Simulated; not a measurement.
In r²SCAN+D4 in a plane-wave PAW code, Ru in the hcp (Mg type) structure (P6_3/mmc) relaxes to a = 2.699 Å, c = 4.257 Å. Ru has 12 nearest neighbours from 2.64 Å (anticuboctahedral).

Electronic character: metallic (no gap).

An equation-of-state fit gives a bulk modulus of 343 GPa.

Measured, for comparison: V (Å³/atom) 13.45 [static lattice; 0 K; as given in K. Lejaeghere, V. Van Speybroeck, G. Van Oost et al., Critical reviews in solid state and materials sciences (2013), arXiv:1204.2733] against 13.42; B₀ (GPa) 318 [static lattice; 0 K; as given in Vázquez-Parga, Fernández-Martínez, Viñes, J. Chem. Theory Comput. (2023), doi:10.1021/acs.jctc.3c00612] against 343. The calculation is for a static lattice.

Symmetry was held in the r²SCAN+D4 relaxation. The run is not spin-polarised. The pairwise dispersion correction was not fitted to metals. Axis ratios of metals converge slowly with the k-mesh, so a and c are less sure than the volume. Scalar-relativistic: spin–orbit coupling is off unless named, which matters more the heavier the elements.

Potentials: the later of the program's two PAW sets.
